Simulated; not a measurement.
**Lattice constant a of some cubic elemental metals**

Method: Hartree–Fock (plane waves, PAW). References are measured values corrected to a static lattice. The table is a random draw of 8 from 19 solids with such references.

Values in Å.

```
solid   reference  Hartree–Fock  error (%)
------  ---------  ------------  ---------
bcc Li     3.449¶         3.687      +6.90
bcc Fe      2.853         3.224      +13.0
fcc Pb     4.902¶         5.196      +6.00
bcc Mo      3.141         3.181      +1.27
fcc Ir      3.831         3.846      +0.39
bcc K      5.212¶         5.791      +11.1
fcc Pd      3.876         4.878        +26
fcc Cu     3.595¶         3.979      +10.7
```

Over these 8 solids the mean error is +9.40 %, the mean absolute error 9.40 % (median 8.79 %), and the worst case fcc Pd at +26 %; the value is too high in 8 of 8 cases. Over all 19, from unrounded values, the mean error is +8.15 % and the mean absolute error 8.21 % (median 7.03 %). Caveats on values not shown: the cell's volume is over a tenth larger than the published one: the level's own overestimate first of all, though another phase or state, or a fault of the published cell, is possible (7).

All these references are brought to a static lattice.

Spin–orbit coupling is left out, also for the solids with elements from indium on (fcc Pb, fcc Ir); its size isn't shown.

¶ marks references of a special kind: bcc Li, 3.449 Å (measured, low-temperature or extrapolated to 0 K; zero-point anharmonic expansion removed, our sources range from 3.443 to 3.453; as tabulated in Csonka et al. (2009), arXiv:0903.4037); fcc Pb, 4.902 Å (measured, low-temperature or extrapolated to 0 K; zero-point anharmonic expansion removed, our sources range from 4.902 to 4.912; as tabulated in Csonka et al. (2009), arXiv:0903.4037); bcc K, 5.212 Å (measured, low-temperature or extrapolated to 0 K; zero-point anharmonic expansion removed; as tabulated in Csonka et al. (2009), arXiv:0903.4037); fcc Cu, 3.595 Å (measured, low-temperature or extrapolated to 0 K; zero-point anharmonic expansion removed; as tabulated in Csonka et al. (2009), arXiv:0903.4037).

Exact exchange on metals is sensitive to the k mesh.

Differences are worked out from the printed values.

Caveats: the cell's volume is over a tenth larger than the published one: the level's own overestimate first of all, though another phase or state, or a fault of the published cell, is possible (bcc Li, bcc Fe, fcc Pb, bcc K, fcc Pd, fcc Cu). The program's density-functional and Hartree–Fock values are scalar-relativistic unless marked +SOC, with PAW data made under PBE.

The program's runs of these crystals have no spin polarisation, but for bcc Fe. Meta-GGAs and exact exchange favour moments, which can bear on bcc Fe, fcc Pd.

Density-functional runs with spin start from parallel moments for bcc Fe.

Not in this set, of the elemental metals with a reference value in our tables and a result at some level: 19 for a reference at room or unstated temperature; 6 for no value at Hartree–Fock (not run, a failed fit, an unstable or unbound cell, or a value held back for tests). These can be a level's best or worst cases. Solids without a released value at any level aren't counted. Layered and molecular crystals are counted apart. The metals Ce to Yb are counted apart.

References as tabulated in Csonka et al. (2009), arXiv:0903.4037; Mejia-Rodriguez and Trickey (2018), arXiv:1807.09216.
